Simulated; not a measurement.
# NO+ (singlet): from Hartree-Fock to the top rungs at distance N1–O2 = 1.176 Å, 6-31G, part 2 of 2

Gaussian basis; 6-31G, core rule «outside noble gas», up to 2 orbitals frozen.

### Step 14. CASSCF and MRCISD+Q, 10 electrons in 8 orbitals

File in.yaml:

```yaml
crystal:
  periodic: [false, false, false]
  atoms:
    - {symbol: N, position_ang: [0.000000, 0.000000, 0.000000]}
    - {symbol: O, position_ang: [0.000000, 0.000000, 1.176000]}
basis:
  gaussian: {orbitals: 6-31G}
total_charge: 1
correlation: {method: fic_mrcisd_q, electrons: outside_noble_gas, active_space: {window: {electrons: 10, orbitals: 8}, shells: [{species: "N", l: s, shell: 2}, {species: "N", l: p, shell: 2}, {species: O, l: s, shell: 2}, {species: O, l: p, shell: 2}]}}
```

The run is started by

```sh
$ dft run in.yaml --threads 1 --pin off --events-out ev --progress --plain --max-ram 2393MiB
```

Output, shortened:

```text
Functional definition: HF
  name "HF"
  cite "Fock, Z. Phys. 61, 126 (1930) doi:10.1007/BF01340294"
  parent pbe
[...]
340 factors; integrals over basis functions are off by at most 2.4e-8 eV
[...]
mean field -3503.73145623 eV, -128.7597561018 hartree, gradient 6.4e-6 eV, S^2 0.000000; 0 other end points of the search recorded, 0 dependent functions left out; unrestricted orbitals would lower it
reference -3503.73145623 eV, -128.7597561018 hartree; 7, 7 occupied and 11, 11 virtual orbitals, 340 factors
state -3509.92214716 eV, -128.9872597973 hartree
contracted CI cycle   1: correlation 0.00000000 eV, 0.0000000000 hartree, residual 1.31e1 eV
contracted CI cycle   2: correlation -1.82061443 eV, -0.0669063464 hartree, residual 2.29e0 eV
contracted CI cycle   3: correlation -1.87336772 eV, -0.0688449938 hartree, residual 4.55e-1 eV
contracted CI cycle   4: correlation -1.87556482 eV, -0.0689257357 hartree, residual 9.99e-2 eV
contracted CI cycle   5: correlation -1.87565811 eV, -0.0689291641 hartree, residual 2.09e-2 eV
contracted CI cycle   6: correlation -1.87566229 eV, -0.0689293179 hartree, residual 4.50e-3 eV
contracted CI cycle   7: correlation -1.87566248 eV, -0.0689293246 hartree, residual 8.95e-4 eV
state -3509.92214716 eV, -128.9872597973 hartree; corrected -3511.83999675 eV, -129.0577394700 hartree
Total energy: -3511.83999675 eV, -129.0577394700 hartree
Checks for a lower state left out: starts, orbital_swaps
```

Wall time 1.7 s (1 thread of Arm Neoverse V2, shared host).

From the report: 792 determinants; active occupations 2.00, 1.98, 1.96, 1.91, 1.91, 0.10, 0.10, 0.04.

### Step 15. CASSCF and NEVPT2, 10 electrons in 8 orbitals

File in.yaml:

```yaml
crystal:
  periodic: [false, false, false]
  atoms:
    - {symbol: N, position_ang: [0.000000, 0.000000, 0.000000]}
    - {symbol: O, position_ang: [0.000000, 0.000000, 1.176000]}
basis:
  gaussian: {orbitals: 6-31G}
total_charge: 1
correlation: {method: sc_nevpt2, electrons: outside_noble_gas, active_space: {window: {electrons: 10, orbitals: 8}, shells: [{species: "N", l: s, shell: 2}, {species: "N", l: p, shell: 2}, {species: O, l: s, shell: 2}, {species: O, l: p, shell: 2}]}}
```

Same command.

Output:

```text
Functional definition: HF
  name "HF"
  cite "Fock, Z. Phys. 61, 126 (1930) doi:10.1007/BF01340294"
  parent pbe
  exchange = exact_x
  correlation = 0
340 factors; integrals over basis functions are off by at most 2.4e-8 eV
mean field evaluation 1: about -3500.2650 eV, gradient 4.4e1 eV
mean field evaluation 2: about -3500.2879 eV, gradient 4.4e1 eV
mean field evaluation 4: about -3503.7249 eV, gradient 1.5e0 eV
mean field evaluation 8: about -3503.7315 eV, gradient 2.5e-5 eV
mean field -3503.73145623 eV, -128.7597561018 hartree, gradient 6.4e-6 eV, S^2 0.000000; 0 other end points of the search recorded, 0 dependent functions left out; unrestricted orbitals would lower it
reference -3503.73145623 eV, -128.7597561018 hartree; 7, 7 occupied and 11, 11 virtual orbitals, 340 factors
state -3509.92214716 eV, -128.9872597973 hartree
state -3509.92214716 eV, -128.9872597973 hartree; corrected -3511.41962629 eV, -129.0422911406 hartree
Total energy: -3511.41962629 eV, -129.0422911406 hartree
Checks for a lower state left out: starts, orbital_swaps
```

It took 1.1 s on 1 thread of Arm Neoverse V2, shared host.

From the report: 792 determinants; active occupations 2.00, 1.98, 1.96, 1.91, 1.91, 0.10, 0.10, 0.04.

### Step 16. Full CI

File in.yaml:

```yaml
crystal:
  periodic: [false, false, false]
  atoms:
    - {symbol: N, position_ang: [0.000000, 0.000000, 0.000000]}
    - {symbol: O, position_ang: [0.000000, 0.000000, 1.176000]}
basis:
  gaussian: {orbitals: 6-31G}
total_charge: 1
correlation: {method: fci, electrons: outside_noble_gas}
```

Same command.

Output:

```text
Functional definition: HF
  name "HF"
  cite "Fock, Z. Phys. 61, 126 (1930) doi:10.1007/BF01340294"
  parent pbe
  exchange = exact_x
  correlation = 0
340 factors; integrals over basis functions are off by at most 2.4e-8 eV
mean field evaluation 1: about -3500.2650 eV, gradient 4.4e1 eV
mean field evaluation 2: about -3500.2879 eV, gradient 4.4e1 eV
mean field evaluation 4: about -3503.7249 eV, gradient 1.5e0 eV
mean field evaluation 8: about -3503.7315 eV, gradient 2.5e-5 eV
mean field -3503.73145623 eV, -128.7597561018 hartree, gradient 6.4e-6 eV, S^2 0.000000; 0 other end points of the search recorded, 0 dependent functions left out; unrestricted orbitals would lower it
mean field evaluation 16: about -3504.1984 eV, gradient 9.5e-1 eV
2 core orbitals not correlated: weight in the atoms' cores, before any rotation towards them, 1.000 or more for the frozen orbitals, at most 0.000 for the correlated occupied ones
reference -3503.73145623 eV, -128.7597561018 hartree; 5, 5 occupied and 11, 11 virtual orbitals, 340 factors
state -3511.85577332 eV, -129.0583192481 hartree
Total energy: -3511.85577332 eV, -129.0583192481 hartree
```

Run time: 21 s. Hardware: 1 thread of Arm Neoverse V2, shared host; peak memory 0.48 GiB.

From the report: 4,777,056 determinants, symmetry A1.

### Step 17. How many determinants matter

Natural occupations of the FCI state about the gap (report; correlated orbitals 1 to 10): 1.989, 1.969, 1.955, 1.897, 1.897, 0.109, 0.109, 0.039, 0.010, 0.007. The count of effectively unpaired electrons, Σ n²(2 − n)², is 0.18; a single determinant of this spin has 0.

### Step 18. The ladder

The yardstick is full CI for this spin, exact in this basis with these frozen cores. Rows without a time are mean-field rows or come out of runs for another level: lower rungs of the coupled-cluster runs, CASSCF and MRCISD of the multireference runs, or the Hartree-Fock search.

Differences are taken before rounding.

```
          method  energy from the lowest RHF (meV)  from FCI (meV)    time
             RHF                               0.0         +8124.4        
             UHF                            -484.6         +7639.7        
            RMP2                           -8689.9          -565.5        
            UMP2                           -6168.3         +1956.1        
            CISD                           -7038.0         +1086.3  0.24 s
           RCCSD                           -7646.6          +477.8        
           UCCSD                           -7696.2          +428.1        
        RCCSD(T)                           -8040.4           +83.9  0.18 s
        UCCSD(T)                           -7927.6          +196.8  0.45 s
         BCCD(T)                           -8050.6           +73.8  0.21 s
          RCCSDT                           -8039.2           +85.1        
          UCCSDT                           -8035.8           +88.5        
          CISDTQ                           -8026.6           +97.8   1.2 s
       RCCSDT(Q)                           -8127.6            -3.3  0.51 s
       UCCSDT(Q)                           -8133.4            -9.0   2.9 s
         RCCSDTQ                           -8106.9           +17.5     4 s
         UCCSDTQ                           -8107.3           +17.0    32 s
     CASSCF pair                           -1536.7         +6587.7        
     NEVPT2 pair                           -7796.1          +328.3  0.12 s
     MRCISD pair                           -7213.0          +911.4        
   MRCISD+Q pair                           -7758.6          +365.8  0.24 s
  CASSCF valence                           -6190.7         +1933.6        
  NEVPT2 valence                           -7688.2          +436.1   1.1 s
  MRCISD valence                           -8066.4           +58.0        
MRCISD+Q valence                           -8108.6           +15.8   1.7 s
             FCI                           -8124.4               0    21 s
```

Among the levels timed on like hardware and quicker than the yardstick, those that no quicker one beats, quickest first: NEVPT2 pair (0.12 s, +328.3 meV); RCCSD(T) (0.18 s, +83.9 meV); BCCD(T) (0.21 s, +73.8 meV); RCCSDT(Q) (0.51 s, -3.3 meV). Runs this short are mostly start-up, so their order is noise.

The program flags RCCSD(T), UCCSD(T), BCCD(T) as in doubt (see the logs), so read those rows with care; the flags are large difference.

### Step 19. What came out

What follows sums up all 2 parts.

```
                         quantity                                                     value
          FCI from the RHF energy                                                -8.1244 eV
                    RMP2 from FCI                                                -565.5 meV
                    UMP2 from FCI                                               +1956.1 meV
                   RCCSD from FCI                                                +477.8 meV
                RCCSD(T) from FCI                                                 +83.9 meV
                UCCSD(T) from FCI                                                +196.8 meV
               RCCSDT(Q) from FCI                                                  -3.3 meV
               UCCSDT(Q) from FCI                                                  -9.0 meV
             NEVPT2 pair from FCI                                                +328.3 meV
           MRCISD+Q pair from FCI                                                +365.8 meV
          NEVPT2 valence from FCI                                                +436.1 meV
levels within 1 kcal/mol (43 meV)  RCCSDT(Q), UCCSDT(Q), RCCSDTQ, UCCSDTQ, MRCISD+Q valence
                    T1 diagnostic                                                     0.027
   effectively unpaired electrons                                                      0.18
```

What this shows: RCCSD(T) lands +83.9 meV from the yardstick (1.0 % of the correlation energy). CCSD(T) misses by +83.9 meV on the restricted determinant and by +196.8 meV on the unrestricted one; the two need not hold the same state or core. One determinant dominates. Of the multireference levels listed MRCISD+Q valence comes nearest in total energy (+15.8 meV), which doesn't show that its space is the better one. These misses are within one basis, not against nature.
